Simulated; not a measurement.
In plane-wave PAW HSE06, CuCl in the zinc blende structure (F-43m) relaxes to a = 5.448 Å. Cu has 4 nearest neighbours from 2.36 Å (tetrahedral); Cl has 4 nearest neighbours from 2.36 Å (tetrahedral).

The Kohn–Sham gap is 2.35 eV (direct). The valence maximum lies at Γ and the conduction minimum at Γ.

The bulk modulus is 45.9 GPa. Bader charges are Cu +0.63, Cl -0.63 e.

Measured, for comparison: gap (eV) 3.39 [0 K or low temperature; 2 K; as given in arXiv:1206.3780] against 2.35; a (Å) 5.409 [0 K or low temperature; extrapolated to low temperature; as given in arXiv:1206.3780] against 5.448; B₀ (GPa) 38.1 [temperature not stated; as given in Abhijith M. Gopakumar, M. K. Gupta, R. Mittal et al., Physical Chemistry Chemical Physics (2017), arXiv:1612.07068] against 45.9. The calculation is for a static lattice.

The HSE06 relaxation kept the symmetry of its start. The run is not spin-polarised. The hybrid was solved on a coarse mesh, the path and, where they were found, the r²SCAN edge points; its band edges are the extreme levels among these.

Potentials: the later of the program's two PAW sets.
